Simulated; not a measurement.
# AlSiH (triplet): one geometry, many settings at distance Al2–H3 = 3.600 Å

Aim: run AlSiH (triplet) at one geometry under a spread of methods and options, and see what each costs and gives.

Program: an electronic-structure code, Gaussian basis. Level of theory: the settings change from run to run. These are calculated values, not measurements.

22 further runs of the same task are left out: 3 for a mislabelled method, 1 for a known fault of the program, 13 that didn't finish, 5 set aside as unsound or not needed.

### 1 The geometry

The geometry derives from a PBE0/def2-TZVP stationary point (not a proven minimum). One bond is set to the value named and the two fragments are kept rigid.

3 atoms, charge 0, spin multiplicity 3.

Atoms are counted from 1 here; the program's logs count them from 0.

Bond lengths: Si1–Al2 2.333 Å.

Coordinates:

```xyz
3
charge 0, multiplicity 3
Si    0.0000    0.0000   -2.7556
Al    0.0000    0.0000   -0.4222
H     0.0000    0.0000    3.1778
```

### 2 NEVPT4(SD)(4,3)/6-31G

in.yaml reads:

```yaml
crystal:
  periodic: [false, false, false]
  atoms:
    - {symbol: Si, position_ang: [0.000000, 0.000000, -2.755645]}
    - {symbol: Al, position_ang: [0.000000, 0.000000, -0.422178]}
    - {symbol: H, position_ang: [0.000000, 0.000000, 3.177822]}
basis:
  gaussian: {orbitals: 6-31G}
magnetization: {spin_polarized: false, initial_magnetization: 2}
correlation: {method: fic_nevpt4_sd, electrons: all, active_space: {window: {electrons: 4, orbitals: 3}, states: [{multiplicity: 3, weights: [1, 0.5]}], root: 1}}
```

Run with:

```sh
dft run in.yaml --threads 1 --pin off --events-out ev --progress --plain --max-ram 2393MiB
```

Output (excerpt; [...] marks lines left out):

```text
Functional definition: HF
  name "HF"
  cite "Fock, Z. Phys. 61, 126 (1930) doi:10.1007/BF01340294"
  parent pbe
[...]
538 factors; integrals over basis functions are off by at most 9.8e-8 eV
[...]
mean field -14453.79640689 eV, -531.1672208183 hartree, gradient 3.3e-6 eV, S^2 2.000000; 17 other end points of the search recorded, 0 dependent functions left out
reference -14453.79456747 eV, -531.1671532207 hartree; 15, 13 occupied and 13, 15 virtual orbitals, 538 factors
state -14453.76725338 eV, -531.1661494462 hartree
state -14453.60401532 eV, -531.1601505582 hartree
state -14453.76725338 eV, -531.1661494462 hartree; corrected -14455.89845013 eV, -531.2444694825 hartree
state -14453.60401532 eV, -531.1601505582 hartree; corrected -14456.21634155 eV, -531.2561517767 hartree
state -14452.40407984 eV, -531.1160537429 hartree
state -14451.00345212 eV, -531.0645816234 hartree
state -14452.40407984 eV, -531.1160537429 hartree; corrected -14456.47535736 eV, -531.2656704319 hartree
state -14451.00345212 eV, -531.0645816234 hartree; corrected -14457.24863930 eV, -531.2940880190 hartree
state -14452.40407984 eV, -531.1160537429 hartree; corrected -14456.47535736 eV, -531.2656704319 hartree
state -14451.00345212 eV, -531.0645816234 hartree; corrected -14457.24863930 eV, -531.2940880190 hartree
the orbitals are reached from a further start. From the first start the search ends at -14453.71283308 eV, -531.1641495373 hartree
WARN: the results are in doubt because another end's mean lies 1.776 eV lower, and its corrected mean 0.729 eV higher
Total energy: -14457.24863930 eV, -531.2940880190 hartree
In doubt: another end's mean lies 1.776 eV lower, and its corrected mean 0.729 eV higher
```

It took 3.6 s on 1 thread of Arm Neoverse V1, shared host.

From the report: 2 determinants; active occupations (of the averaged states) 1.67, 1.33, 1.00. The program marks this result as in doubt; its last lines say why.

### 3 CCSDT(Q) on UHF/6-31G

in.yaml reads:

```yaml
crystal:
  periodic: [false, false, false]
  atoms:
    - {symbol: Si, position_ang: [0.000000, 0.000000, -2.755645]}
    - {symbol: Al, position_ang: [0.000000, 0.000000, -0.422178]}
    - {symbol: H, position_ang: [0.000000, 0.000000, 3.177822]}
basis:
  gaussian: {orbitals: 6-31G, point_charges: [{charge: 1.00, position_ang: [3.194, 0.045, 0.346]}]}
magnetization: {spin_polarized: true, initial_magnetization: 2}
hamiltonian: {pseudopotentials: {relativity: none}}
correlation: {method: ccsdt_q, electrons: outside_noble_gas}
```

Same command.

Output (excerpt; [...] marks lines left out):

```text
Functional definition: HF
  name "HF"
  cite "Fock, Z. Phys. 61, 126 (1930) doi:10.1007/BF01340294"
  parent pbe
[...]
538 factors; integrals over basis functions are off by at most 9.8e-8 eV
[...]
mean field -14455.68359828 eV, -531.2365738226 hartree, gradient 3.9e-6 eV, S^2 3.017019; 27 other end points of the search recorded, 0 dependent functions left out
determinant -14455.68359828 eV, -531.2365738226 hartree, with singles and doubles -14457.66628346 eV, -531.3094361591 hartree
determinant -14455.25739633 eV, -531.2209111897 hartree, with singles and doubles -14457.20092249 eV, -531.2923344588 hartree
determinant -14455.21129969 eV, -531.2192171694 hartree, with singles and doubles -14457.23948953 eV, -531.2937517715 hartree
determinant -14455.18708056 eV, -531.2183271329 hartree, with singles and doubles -14457.15777238 eV, -531.2907487215 hartree
[...]
determinant -14455.04575395 eV, -531.2131334756 hartree, with singles and doubles -14457.23211360 eV, -531.2934807107 hartree
determinant -14454.87130792 eV, -531.2067227025 hartree, with singles and doubles -14457.26318638 eV, -531.2946226146 hartree
determinant -14452.69134357 eV, -531.1266104900 hartree, with singles and doubles -14456.80364313 eV, -531.2777347117 hartree
10 core orbitals not correlated: weight in the atoms' cores, before any rotation towards them, 1.000 or more for the frozen orbitals, at most 0.000 for the correlated occupied ones
reference -14455.68359828 eV, -531.2365738226 hartree; 5, 3 occupied and 13, 15 virtual orbitals, 538 factors
second order -1.32984099 eV of doubles, -0.00000000 eV of singles
cycle   1  -1.67115361 eV  change   -3.4e-1 eV  update   9.1e-2
[...]
cycle  11  -2.08489775 eV  change    3.2e-7 eV  update   2.8e-7
perturbative correction -0.01038388 eV, -0.0003816005 hartree
Total energy: -14457.77887991 eV, -531.3135740023 hartree
```

Run time: 13 s. Hardware: 1 thread of Arm Neoverse V1, shared host.

From the report: ⟨S²⟩ of the determinant 3.017 (pure triplet: 2.00); correlation -2.0953 eV; T1 0.059; largest double amplitude 0.13. The determinant is far from a pure spin state, so its energy mixes those of several spin states (harmless only where they are near-degenerate, as at dissociation).

### 4 CISD/cc-pVDZ

in.yaml reads:

```yaml
crystal:
  periodic: [false, false, false]
  atoms:
    - {symbol: Si, position_ang: [0.000000, 0.000000, -2.755645]}
    - {symbol: Al, position_ang: [0.000000, 0.000000, -0.422178]}
    - {symbol: H, position_ang: [0.000000, 0.000000, 3.177822]}
basis:
  gaussian: {orbitals: cc-pVDZ, point_charges: [{charge: 0.50, position_ang: [2.501, -0.120, -0.629]}]}
magnetization: {spin_polarized: false, initial_magnetization: 2}
correlation: {active_space: {ras: {orbitals: [13, 2, 26], electrons: 28, max_holes: 2, max_particles: 2}, fixed_orbitals: true}}
scf: {lower_state_search: full}
```

The command is unchanged.

Output (excerpt; [...] marks lines left out):

```text
Functional definition: HF
  name "HF"
  cite "Fock, Z. Phys. 61, 126 (1930) doi:10.1007/BF01340294"
  parent pbe
[...]
409 factors; integrals over basis functions are off by at most 7.3e-4 eV
[...]
mean field -14455.74320090 eV, -531.2387641784 hartree, gradient 2.2e-6 eV, S^2 2.000000; 21 other end points of the search recorded, 0 dependent functions left out
reference -14455.74320090 eV, -531.2387641784 hartree; 15, 13 occupied and 26, 28 virtual orbitals, 409 factors
state -14459.73289889 eV, -531.3853828751 hartree
Total energy: -14459.73289889 eV, -531.3853828751 hartree
```

Run time: 78 s. Hardware: 1 thread of Arm Neoverse V1, shared host; peak memory 0.29 GiB.

From the report: 957,207 determinants.

### 5 The runs in one table

 † marks a result that the program doubts.

```csv
level,correlated,functions,energy (eV),time
"NEVPT4(SD)(4,3)/6-31G (excited root 1 of an average) †",all,28,-14457.2486,3.6 s
CCSDT(Q) on UHF/6-31G (beside a point charge),outside noble gas,28,-14457.7789,13 s
CISD/cc-pVDZ (beside a point charge),all,41,-14459.7329,78 s
```

### 6 Outcome

| quantity | value |
| --- | --- |
| runs | 3 |
| quickest | NEVPT4(SD)(4,3)/6-31G (excited root 1 of an average) †, 3.6 s |
| slowest | CISD/cc-pVDZ (beside a point charge), 78 s |

**Reading.** Total energies in different bases, with other cores or another treatment of relativity can't be set against each other. CISD/cc-pVDZ (beside a point charge) took 22 times as long as NEVPT4(SD)(4,3)/6-31G (excited root 1 of an average) †; the jobs differ in more than the method.
